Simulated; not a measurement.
We consider antifluorite Mg2Ge, described by LDA (PAW).

Total energies, extrapolated to zero smearing (they compare only within this program, potentials and cutoff):

```tsv
system	energy (eV/atom)
antifluorite Mg2Ge, relaxed	-2673.2882
hcp Mg	-1901.6040
diamond-structure Ge	-4215.7196
```

Problem. Work out the formation enthalpy per atom.

Solution. ΔH_f ≈ ΔE = -2673.2882 − [2 × (-1901.6040) + 1 × (-4215.7196)]/3 = -0.312 eV/atom (0 K, no vibrations). The reference value is -0.398 ± 0.006 eV/atom (measured, 298 K, copied from a table, unchecked, not corrected to a static lattice; as tabulated in Wang et al. (2021), doi:10.1038/s41598-021-94550-5), a difference of +0.086 eV/atom.

The PAW data were made under PBE.
